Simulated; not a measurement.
**AlSiS (doublet): from a generated start to a stationary point**

Aim: relax a generated start of AlSiS (doublet) and see which bonds hold.

Computed with an electronic-structure code, Gaussian basis. Level: UKS PBE0/def2-TZVP.

## Step 1: Starting geometry

3 atoms, charge 0, spin multiplicity 2.

Atoms are counted from 1 here; the program's logs count them from 0.

Bond lengths: Al1–S2 2.150 Å, S2–Si3 2.228 Å. Angles: Al1–S2–Si3 180.0°.

Geometry (Å):

```
Al    0.0000    0.0000   -2.1762
S     0.0000    0.0000   -0.0257
Si    0.0000    0.0000    2.2019
```

The start was built by rule and, where that kept it together, relaxed with GFN2-xTB. Sticks and bond lists go by distance. 

## Step 2: The run

Input file in.yaml:

```yaml
crystal:
  periodic: [false, false, false]
  atoms:
    - {symbol: Al, position_ang: [0.000000, 0.000000, -2.176208]}
    - {symbol: S, position_ang: [0.000000, 0.000000, -0.025740]}
    - {symbol: Si, position_ang: [0.000000, 0.000000, 2.201947]}
basis:
  gaussian: {orbitals: def2-TZVP}
magnetization: {spin_polarized: true, initial_magnetization: 1}
hamiltonian: {xc: pbe0}
relax: {f_tol: 0.004, max_steps: 80}
```

The run is started by

```console
$ dft run in.yaml --threads 1 --pin off --events-out ev --progress --plain --max-ram 2176MiB
```

Standard output, shortened:

```text
Functional definition: PBE0
  name "PBE0"
  cite "Adamo & Barone, J. Chem. Phys. 110, 6158 (1999) doi:10.1063/1.478522"
  cite "Perdew, Burke & Ernzerhof, Phys. Rev. Lett. 77, 3865 (1996) doi:10.1103/PhysRevLett.77.3865"
  parent pbe
[...]
818 factors; their error is unknown
[...]
mean field -25299.33321316 eV, -929.7333470797 hartree, gradient 3.2e-5 eV, S^2 0.759139; 1 other end points of the search recorded, 0 dependent functions left out
[...]
reference -25299.33323738 eV, -929.7333479698 hartree; 22, 21 occupied and 89, 90 virtual orbitals, 818 factors
relax step   1: F+E_penalty+E_count = -25299.33321316 eV  Δ(F+E_penalty+E_count) = +0.000e0 eV  max|allowed force component| = 2.325e0 eV/Å  Δτ_max = 0.0000 Å  (41 SCF iters, accepted)
[...]
relax step   4: F+E_penalty+E_count = -25299.49212280 eV  Δ(F+E_penalty+E_count) = -1.872e-3 eV  max|allowed force component| = 4.158e-2 eV/Å  Δτ_max = 0.0148 Å  (36 SCF iters, accepted)
[...]
relax step   5: F+E_penalty+E_count = -25299.49225276 eV  Δ(F+E_penalty+E_count) = -1.300e-4 eV  max|allowed force component| = 7.833e-4 eV/Å  Δτ_max = 0.0035 Å  (30 SCF iters, accepted)
818 factors; their error is unknown
[...]
mean field -25299.49225276 eV, -929.7391916770 hartree, gradient 7.3e-5 eV, S^2 0.760988; 3 other end points of the search recorded, 0 dependent functions left out
[...]
reference -25299.49227694 eV, -929.7391925657 hartree; 22, 21 occupied and 89, 90 virtual orbitals, 818 factors
Total energy: -25299.49227694 eV, -929.7391925657 hartree
Atom 0 at    -0.000000    -0.000000    -2.194807 Å, force     0.000000    -0.000000    -0.000197 eV/Å
Atom 1 at     0.000000     0.000000     0.057722 Å, force    -0.000000     0.000000    -0.000586 eV/Å
Atom 2 at    -0.000000    -0.000000     2.137084 Å, force     0.000000    -0.000000     0.000783 eV/Å
Dipole moment:    -0.000000     0.000000    -0.225858 e Å
```

Wall time 11 s (1 thread of AMD EPYC 9R45, shared host); peak memory 0.27 GiB.

The steps of the relaxation:

```csv
step,energy from step 1 (eV),largest force component (eV/Å)
1,0.0000,2.3254
2,-0.1250,1.1404
3,-0.1570,0.2342
4,-0.1589,0.0416
5,-0.1590,0.0008
```

Bond lengths before and after, largest changes first:

```csv
bond,before (Å),after (Å),change (Å)
S2–Si3,2.228,2.079,-0.148
Al1–S2,2.150,2.253,+0.102
```

Mulliken charges at the end point, from the report:

```csv
atom,value (e)
Al1,0.20
S2,-0.30
Si3,0.09
```

At the end: Bond lengths: Al1–S2 2.253 Å, S2–Si3 2.079 Å. Angles: Al1–S2–Si3 180.0°.

## Step 3: Summary of results

| quantity | value |
| --- | --- |
| steps | 5 |
| energy gained | 0.159 eV |
| shift from the start (rms) | 0.062 Å |
| total energy | -25299.4923 eV |
| dipole moment | 1.08 D |
| ⟨S²⟩ | 0.761 |

**Reading.** The bonds of the start are those of the end. S2–Si3 went from 2.228 to 2.079 Å. No vibrations were run, so this is a stationary point, not a proven minimum, and this spin need not be the ground state's.
